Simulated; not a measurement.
**AlSiPH (doublet): relaxing a cheap start**

Where does this start of AlSiPH (doublet) end when it is relaxed?

Program: an electronic-structure code, Gaussian basis. Level of theory: UKS PBE0/def2-TZVP. These are calculated values, not measurements.

## 1. Starting geometry

4 atoms, charge 0, spin multiplicity 2.

Atoms are counted from 1 here; the program's logs count them from 0.

Bond lengths: Al1–Si2 2.407 Å, Al1–P3 2.305 Å, Al1–H4 1.599 Å, Si2–P3 2.215 Å. Angles: Si2–Al1–P3 56.0°, Si2–Al1–H4 165.0°, P3–Al1–H4 138.9°, Al1–Si2–P3 59.7°, Al1–P3–Si2 64.3°.

The start was built by rule and, where that kept it together, relaxed with GFN2-xTB. Sticks and bond lists go by distance. 

## 2. The run

in.yaml reads:

```yaml
crystal:
  periodic: [false, false, false]
  atoms:
    - {symbol: Al, position_ang: [-0.991976, 0.976078, 0.002460]}
    - {symbol: Si, position_ang: [-0.311026, -1.332216, -0.002033]}
    - {symbol: P, position_ang: [1.205524, 0.281546, -0.000477]}
    - {symbol: H, position_ang: [-1.824770, 2.340744, 0.005458]}
basis:
  gaussian: {orbitals: def2-TZVP}
magnetization: {spin_polarized: true, initial_magnetization: 1}
hamiltonian: {xc: pbe0}
relax: {f_tol: 0.004, max_steps: 80}
```

Launch:

```bash
$ dft run in.yaml --threads 1 --pin off --events-out ev --progress --plain --max-ram 2176MiB
```

What it wrote:

```text
Functional definition: PBE0
  name "PBE0"
  cite "Adamo & Barone, J. Chem. Phys. 110, 6158 (1999) doi:10.1063/1.478522"
  cite "Perdew, Burke & Ernzerhof, Phys. Rev. Lett. 77, 3865 (1996) doi:10.1103/PhysRevLett.77.3865"
  parent pbe
  parameter a = 0.25
  parameter kappa = 0.804
  parameter beta = 0.06672455060314922
  exchange = (1 - a)*pbe_x(kappa = kappa, mu = beta*pi^2/3) + a*exact_x
  correlation = pbe_c(beta = beta)
873 factors; their error is unknown
mean field evaluation 1: about -23767.0549 eV, gradient 1.6e1 eV
mean field evaluation 2: about -23763.5800 eV, gradient 2.6e1 eV
mean field evaluation 4: about -23768.9205 eV, gradient 1.6e0 eV
mean field evaluation 8: about -23768.9949 eV, gradient 8.5e-2 eV
mean field evaluation 16: about -23768.9950 eV, gradient 5.2e-4 eV
mean field -23768.99498589 eV, -873.4944545279 hartree, gradient 5.8e-5 eV, S^2 0.761389; 2 other end points of the search recorded, 0 dependent functions left out
the calculation of the forces begins
reference -23768.99501228 eV, -873.4944554979 hartree; 22, 21 occupied and 95, 96 virtual orbitals, 873 factors
relax step   1: F+E_penalty+E_count = -23768.99498589 eV  Δ(F+E_penalty+E_count) = +0.000e0 eV  max|allowed force component| = 1.358e0 eV/Å  Δτ_max = 0.0000 Å  (49 SCF iters, accepted)
these checks for a lower state are left out or cut short: starts, cluster_reference, orbital_swaps, neighbouring_geometries, increment
873 factors; their error is unknown
mean field evaluation 32: about -23769.0754 eV, gradient 1.2e-5 eV
mean field -23769.07538453 eV, -873.4974091235 hartree, gradient 1.2e-5 eV, S^2 0.761269; 0 other end points of the search recorded, 0 dependent functions left out
the calculation of the forces begins
reference -23769.07541101 eV, -873.4974100967 hartree; 22, 21 occupied and 95, 96 virtual orbitals, 873 factors
relax step   2: F+E_penalty+E_count = -23769.07538453 eV  Δ(F+E_penalty+E_count) = -8.040e-2 eV  max|allowed force component| = 3.569e-1 eV/Å  Δτ_max = 0.0479 Å  (43 SCF iters, accepted)
these checks for a lower state are left out or cut short: starts, cluster_reference, orbital_swaps, neighbouring_geometries, increment
873 factors; their error is unknown
mean field -23769.08249745 eV, -873.4976705184 hartree, gradient 4.9e-5 eV, S^2 0.761095; 0 other end points of the search recorded, 0 dependent functions left out
the calculation of the forces begins
reference -23769.08252396 eV, -873.4976714926 hartree; 22, 21 occupied and 95, 96 virtual orbitals, 873 factors
relax step   3: F+E_penalty+E_count = -23769.08249745 eV  Δ(F+E_penalty+E_count) = -7.113e-3 eV  max|allowed force component| = 5.425e-2 eV/Å  Δτ_max = 0.0301 Å  (39 SCF iters, accepted)
these checks for a lower state are left out or cut short: starts, cluster_reference, orbital_swaps, neighbouring_geometries, increment
873 factors; their error is unknown
mean field -23769.08336381 eV, -873.4977023568 hartree, gradient 3.9e-5 eV, S^2 0.761014; 0 other end points of the search recorded, 0 dependent functions left out
the calculation of the forces begins
reference -23769.08339034 eV, -873.4977033317 hartree; 22, 21 occupied and 95, 96 virtual orbitals, 873 factors
relax step   4: F+E_penalty+E_count = -23769.08336381 eV  Δ(F+E_penalty+E_count) = -8.664e-4 eV  max|allowed force component| = 5.381e-2 eV/Å  Δτ_max = 0.0189 Å  (37 SCF iters, accepted)
these checks for a lower state are left out or cut short: starts, cluster_reference, orbital_swaps, neighbouring_geometries, increment
873 factors; their error is unknown
mean field -23769.08364110 eV, -873.4977125471 hartree, gradient 3.5e-5 eV, S^2 0.761032; 0 other end points of the search recorded, 0 dependent functions left out
the calculation of the forces begins
reference -23769.08366761 eV, -873.4977135212 hartree; 22, 21 occupied and 95, 96 virtual orbitals, 873 factors
relax step   5: F+E_penalty+E_count = -23769.08364110 eV  Δ(F+E_penalty+E_count) = -2.773e-4 eV  max|allowed force component| = 2.452e-2 eV/Å  Δτ_max = 0.0090 Å  (39 SCF iters, accepted)
these checks for a lower state are left out or cut short: starts, cluster_reference, orbital_swaps, neighbouring_geometries, increment
873 factors; their error is unknown
mean field -23769.08367830 eV, -873.4977139140 hartree, gradient 2.7e-5 eV, S^2 0.761018; 0 other end points of the search recorded, 0 dependent functions left out
the calculation of the forces begins
reference -23769.08370481 eV, -873.4977148884 hartree; 22, 21 occupied and 95, 96 virtual orbitals, 873 factors
relax step   6: F+E_penalty+E_count = -23769.08367830 eV  Δ(F+E_penalty+E_count) = -3.720e-5 eV  max|allowed force component| = 1.127e-3 eV/Å  Δτ_max = 0.0019 Å  (33 SCF iters, accepted)
873 factors; their error is unknown
mean field evaluation 64: about -23769.0076 eV, gradient 1.6e0 eV
mean field -23769.08367830 eV, -873.4977139140 hartree, gradient 2.7e-5 eV, S^2 0.761018; 1 other end points of the search recorded, 0 dependent functions left out
the calculation of the forces begins
reference -23769.08370481 eV, -873.4977148884 hartree; 22, 21 occupied and 95, 96 virtual orbitals, 873 factors
Total energy: -23769.08370481 eV, -873.4977148884 hartree
Atom 0 at    -0.910968     1.040263     0.002506 Å, force    -0.000320     0.000384     0.000001 eV/Å
Atom 1 at    -0.313276    -1.297787    -0.001972 Å, force    -0.000743    -0.000279     0.000000 eV/Å
Atom 2 at     1.174375     0.235714    -0.000531 Å, force     0.000009     0.001022     0.000002 eV/Å
Atom 3 at    -1.872378     2.287961     0.005405 Å, force     0.001054    -0.001127    -0.000003 eV/Å
Dipole moment:    -0.292005     0.175758     0.000533 e Å
```

Wall time 41 s (1 thread of Arm Neoverse V1, shared host); peak memory 0.27 GiB.

Step by step:

| step | energy from step 1 (eV) | largest force component (eV/Å) |
| --- | --- | --- |
| 1 | 0.0000 | 1.3575 |
| 2 | -0.0804 | 0.3569 |
| 3 | -0.0875 | 0.0543 |
| 4 | -0.0884 | 0.0538 |
| 5 | -0.0887 | 0.0245 |
| 6 | -0.0887 | 0.0011 |

Bonds that changed most:

| bond | before (Å) | after (Å) | change (Å) |
| --- | --- | --- | --- |
| Si2–P3 | 2.215 | 2.137 | -0.078 |
| Al1–P3 | 2.305 | 2.235 | -0.069 |
| Al1–H4 | 1.599 | 1.575 | -0.024 |
| Al1–Si2 | 2.407 | 2.413 | +0.007 |

Mulliken charges at the end point, from the report:

| atom | value (e) |
| --- | --- |
| Al1 | 0.24 |
| Si2 | -0.03 |
| P3 | -0.17 |
| H4 | -0.04 |

At the end: Bond lengths: Al1–Si2 2.413 Å, Al1–P3 2.235 Å, Al1–H4 1.575 Å, Si2–P3 2.137 Å. Angles: Si2–Al1–P3 54.6°, Si2–Al1–H4 156.7°, P3–Al1–H4 148.7°, Al1–Si2–P3 58.5°, Al1–P3–Si2 67.0°.

## 3. Results

```
                  quantity           value
                     steps               6
             energy gained        0.089 eV
shift from the start (rms)         0.071 Å
              total energy  -23769.0837 eV
             dipole moment          1.64 D
                      ⟨S²⟩           0.761
```

In words: The bonds of the start are those of the end. Si2–P3 went from 2.215 to 2.137 Å. No vibrations were run, so this is a stationary point, not a proven minimum, and this spin need not be the ground state's.
